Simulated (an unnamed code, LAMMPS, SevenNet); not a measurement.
## Ladder of methods for the vacancy formation energy of hcp Zn

Reference value: 0.54 eV (measured, not corrected to a static lattice, monovacancy; as tabulated in Garrity and Choudhary (2023), arXiv:2112.11585).

```csv
level (code),value (eV)
Lennard-Jones jacobson2022 (LAMMPS),1.33
ReaxFF ZnOH (LAMMPS),0.63
SevenNet-l3i5 (SevenNet),0.37
PBE (unnamed code),…
```

Question: Complete the blanks.

Answer: 
- PBE (unnamed code), value (eV): 0.43

Differences against the reference: Lennard-Jones jacobson2022 +0.79 eV, ReaxFF ZnOH +0.090 eV, SevenNet-l3i5 -0.17 eV, PBE -0.11 eV.

Leaving aside Lennard-Jones jacobson2022, ReaxFF ZnOH, which can be fitted to such values or carry a doubt: With a margin of 0.20 eV (twice that across the reference) picked here for doubts on the reference and the settings, and for temperature and zero-point motion, these levels can't be ranked.

Sites in the supercell: Lennard-Jones jacobson2022 216, ReaxFF ZnOH 150, SevenNet-l3i5 100, PBE 36. Each level is taken at its own relaxed cell. The unnamed code's density-functional and Hartree–Fock values are scalar-relativistic unless marked +SOC, with PAW data made under PBE.

Empirical potentials (Lennard-Jones jacobson2022, ReaxFF ZnOH) are fitted to chosen data, which need not cover the solid at hand: agreement can be built in, and what lay outside the fit can be far off. Machine-learned potentials (SevenNet-l3i5) are trained on DFT data, which may include these solids.

Differences are worked out from the printed values.
